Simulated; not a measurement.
# CF+ (singlet): correlated methods under varied settings

Aim: run CF+ (singlet) at one geometry under a spread of methods and options, and see what each costs and gives.

Method: the settings change from run to run; program: unnamed code, Gaussian basis.

10 further runs of the same task are left out: 3 that didn't finish, 7 set aside as unsound or not needed. Runs told in other sessions of the task aren't counted.

## (1) What is computed

The geometry is a PBE0/def2-TZVP stationary point (not a proven minimum) of the parent state, kept for this charge and spin.

2 atoms, charge 1, spin multiplicity 1.

Atoms are counted from 1 here; the program's logs count them from 0.

Bond lengths: C1–F2 1.207 Å.

## (2) BCCD(T) on RHF/aug-cc-pVDZ

Contents of in.yaml:

```yaml
crystal:
  periodic: [false, false, false]
  atoms:
    - {symbol: C, position_ang: [0.000000, 0.000000, 0.000000]}
    - {symbol: F, position_ang: [0.000000, 0.000000, 1.206700]}
basis:
  gaussian: {orbitals: aug-cc-pVDZ}
total_charge: 1
magnetization: {spin_polarized: false}
correlation: {method: bccd_t, electrons: outside_noble_gas}
scf: {lower_state_search: off}
```

Launch:

```
$ dft run in.yaml --threads 1 --pin off --events-out ev --progress --plain --max-ram 2393MiB
```

Log, cut to the lines that bear on the results:

```text
Functional definition: HF
  name "HF"
  cite "Fock, Z. Phys. 61, 126 (1930) doi:10.1007/BF01340294"
  parent pbe
[...]
451 factors; integrals over basis functions are off by at most 4.3e-4 eV
[...]
mean field -3723.94374668 eV, -136.8524085108 hartree, gradient 1.0e-6 eV, S^2 0.000000; 0 other end points of the search recorded, 0 dependent functions left out
2 core orbitals not correlated: weight in the atoms' cores, before any rotation towards them, 1.000 or more for the frozen orbitals, at most 0.000 for the correlated occupied ones
reference -3723.94374668 eV, -136.8524085108 hartree; 5, 5 occupied and 39, 39 virtual orbitals, 451 factors
second order -7.96784895 eV of doubles, -0.00000000 eV of singles
cycle   1  -7.82738467 eV  change    1.4e-1 eV  update   1.1e-1
[...]
cycle  10  -8.32244373 eV  change    1.0e-5 eV  update   3.4e-6
perturbative correction -0.37927265 eV, -0.0139380126 hartree
Total energy: -3732.64546306 eV, -137.1721906895 hartree
Checks for a lower state left out: stability, starts, cluster_reference, orbital_swaps, neighbouring_geometries, increment
```

It took 0.42 s on 1 thread of Arm Neoverse V2, shared host.

From the report: correlation -8.7017 eV; largest double amplitude 0.10.

## (3) CASCI(6,6)/cc-pVDZ

Contents of in.yaml:

```yaml
crystal:
  periodic: [false, false, false]
  atoms:
    - {symbol: C, position_ang: [0.000000, 0.000000, 0.000000]}
    - {symbol: F, position_ang: [0.000000, 0.000000, 1.206700]}
basis:
  gaussian: {orbitals: cc-pVDZ, fitting: {mean_field: def2-universal-jkfit}}
total_charge: 1
hamiltonian: {pseudopotentials: {relativity: none}}
correlation: {active_space: {window: {electrons: 6, orbitals: 6}, fixed_orbitals: true}}
accuracy: high
output: {forces: true}
```

The command is unchanged.

Log:

```text
Functional definition: HF
  name "HF"
  cite "Fock, Z. Phys. 61, 126 (1930) doi:10.1007/BF01340294"
  parent pbe
  exchange = exact_x
  correlation = 0
152 factors; integrals over basis functions are off by at most 1.9e-1 eV
mean field evaluation 1: about -3718.5929 eV, gradient 5.5e1 eV
mean field evaluation 2: about -3719.8891 eV, gradient 5.1e1 eV
mean field evaluation 4: about -3723.7553 eV, gradient 6.2e-1 eV
mean field evaluation 8: about -3723.7575 eV, gradient 5.4e-9 eV
mean field -3723.75745583 eV, -136.8455624481 hartree, gradient 5.4e-9 eV, S^2 0.000000; 0 other end points of the search recorded, 0 dependent functions left out
reference -3723.75745583 eV, -136.8455624481 hartree; 7, 7 occupied and 21, 21 virtual orbitals, 152 factors
state -3724.98060166 eV, -136.8905122286 hartree
the calculation of the forces begins
Total energy: -3724.98060166 eV, -136.8905122286 hartree
Atom 0 at     0.000000     0.000000     0.000000 Å, force    -0.000000     0.000000     4.812553 eV/Å
Atom 1 at     0.000000     0.000000     1.206700 Å, force     0.000000    -0.000000    -4.812553 eV/Å
Dipole moment:    -0.000000    -0.000000    -0.342946 e Å
```

Wall time 0.09 s (1 thread of Arm Neoverse V2, shared host).

From the report: 112 determinants; active occupations 1.98, 1.98, 1.95, 0.04, 0.04, 0.01.

## (4) NEVPT4(SD)(2,5)/6-31G

Contents of in.yaml:

```yaml
crystal:
  periodic: [false, false, false]
  atoms:
    - {symbol: C, position_ang: [0.000000, 0.000000, 0.000000]}
    - {symbol: F, position_ang: [0.000000, 0.000000, 1.206700]}
basis:
  gaussian: {orbitals: 6-31G, point_charges: [{charge: 1.00, position_ang: [4.098, -0.606, 0.409]}]}
total_charge: 1
correlation: {method: fic_nevpt4_sd, electrons: outside_noble_gas, active_space: {window: {electrons: 2, orbitals: 5}, states: [{multiplicity: 1, weights: [0.5, 0.5]}, {multiplicity: 3, weights: [1]}], root: 1}}
```

Same command.

Log, cut to the lines that bear on the results:

```text
Functional definition: HF
  name "HF"
  cite "Fock, Z. Phys. 61, 126 (1930) doi:10.1007/BF01340294"
  parent pbe
[...]
344 factors; integrals over basis functions are off by at most 2.5e-8 eV
[...]
mean field -3718.01898189 eV, -136.6346774205 hartree, gradient 1.5e-6 eV, S^2 0.000000; 0 other end points of the search recorded, 0 dependent functions left out
reference -3718.01898189 eV, -136.6346774205 hartree; 7, 7 occupied and 11, 11 virtual orbitals, 344 factors
state -3718.86528196 eV, -136.6657783746 hartree
state -3710.54208666 eV, -136.3599065888 hartree
state -3718.86528196 eV, -136.6657783746 hartree; corrected -3723.74891827 eV, -136.8452486988 hartree
state -3710.54208666 eV, -136.3599065888 hartree; corrected -3715.85748783 eV, -136.5552439792 hartree
state -3714.99997487 eV, -136.5237309591 hartree
state -3714.99997487 eV, -136.5237309591 hartree; corrected -3719.58665283 eV, -136.6922882651 hartree
state -3718.85895835 eV, -136.6655459862 hartree
state -3710.54017952 eV, -136.3598365029 hartree
state -3718.85895835 eV, -136.6655459862 hartree; corrected -3723.75147800 eV, -136.8453427673 hartree
state -3710.54017952 eV, -136.3598365029 hartree; corrected -3715.86038576 eV, -136.5553504760 hartree
state -3715.00093248 eV, -136.5237661507 hartree
state -3715.00093248 eV, -136.5237661507 hartree; corrected -3719.58976892 eV, -136.6924027794 hartree
state -3718.85895835 eV, -136.6655459862 hartree; corrected -3723.75147800 eV, -136.8453427673 hartree
state -3710.54017952 eV, -136.3598365029 hartree; corrected -3715.86038576 eV, -136.5553504760 hartree
state -3715.00093248 eV, -136.5237661507 hartree; corrected -3719.58976892 eV, -136.6924027794 hartree
WARN: the results are in doubt because another end's mean lies 0.002 eV lower, and its corrected mean 0.003 eV higher
Total energy: -3715.86038576 eV, -136.5553504760 hartree
In doubt: another end's mean lies 0.002 eV lower, and its corrected mean 0.003 eV higher
```

Wall time 0.78 s (1 thread of Arm Neoverse V2, shared host).

From the report: 25 determinants; active occupations (of the averaged states) 1.23, 0.75, 0.02, 0.01, 0.00. The program marks this result as in doubt; its last lines say why.

## (5) BCCD(T) on RHF/cc-pVTZ

Contents of in.yaml:

```yaml
crystal:
  periodic: [false, false, false]
  atoms:
    - {symbol: C, position_ang: [0.000000, 0.000000, 0.000000]}
    - {symbol: F, position_ang: [0.000000, 0.000000, 1.206700]}
basis:
  gaussian: {orbitals: cc-pVTZ}
total_charge: 1
magnetization: {spin_polarized: false}
correlation: {method: bccd_t, electrons: all}
output: {forces: true}
```

The command is unchanged.

Log, cut to the lines that bear on the results:

```text
Functional definition: HF
  name "HF"
  cite "Fock, Z. Phys. 61, 126 (1930) doi:10.1007/BF01340294"
  parent pbe
[...]
372 factors; integrals over basis functions are off by at most 9.6e-4 eV
[...]
mean field -3725.01926358 eV, -136.8919330278 hartree, gradient 2.6e-6 eV, S^2 0.000000; 0 other end points of the search recorded, 0 dependent functions left out
reference -3725.01926358 eV, -136.8919330278 hartree; 7, 7 occupied and 53, 53 virtual orbitals, 372 factors
second order -10.27135457 eV of doubles, -0.00000000 eV of singles
cycle   1  -10.02189282 eV  change    2.5e-1 eV  update   1.1e-1
[...]
cycle  10  -10.50805411 eV  change    1.0e-5 eV  update   4.7e-6
perturbative correction -0.49831015 eV, -0.0183125604 hartree
[...]
Total energy: -3736.02562785 eV, -137.2964094542 hartree
Atom 0 at     0.000000     0.000000     0.000000 Å, force     0.000000    -0.000000     3.510250 eV/Å
Atom 1 at     0.000000     0.000000     1.206700 Å, force    -0.000000    -0.000000    -3.510250 eV/Å
Dipole moment:    -0.000000    -0.000000    -0.273714 e Å
```

Wall time 3 s (1 thread of Arm Neoverse V2, shared host).

From the report: correlation -11.0064 eV; largest double amplitude 0.10.

## (6) The runs in one table

 † marks a result that the program doubts.

| level | correlated | functions | energy (eV) | time |
| --- | --- | --- | --- | --- |
| BCCD(T) on RHF/aug-cc-pVDZ | outside noble gas | 46 | -3732.6455 | 0.42 s |
| CASCI(6,6)/cc-pVDZ |  | 28 | -3724.9806 | 0.09 s |
| NEVPT4(SD)(2,5)/6-31G (excited root 1 of an average, beside a point charge) † | outside noble gas | 18 | -3715.8604 | 0.78 s |
| BCCD(T) on RHF/cc-pVTZ | all | 60 | -3736.0256 | 3 s |

## (7) What came out

| quantity | value |
| --- | --- |
| runs | 4 |
| quickest | CASCI(6,6)/cc-pVDZ, 0.09 s |
| slowest | BCCD(T) on RHF/cc-pVTZ, 3 s |

Total energies in different bases, with other cores or another treatment of relativity can't be set against each other. BCCD(T) on RHF/cc-pVTZ took 33 times as long as CASCI(6,6)/cc-pVDZ; the jobs differ in more than the method.
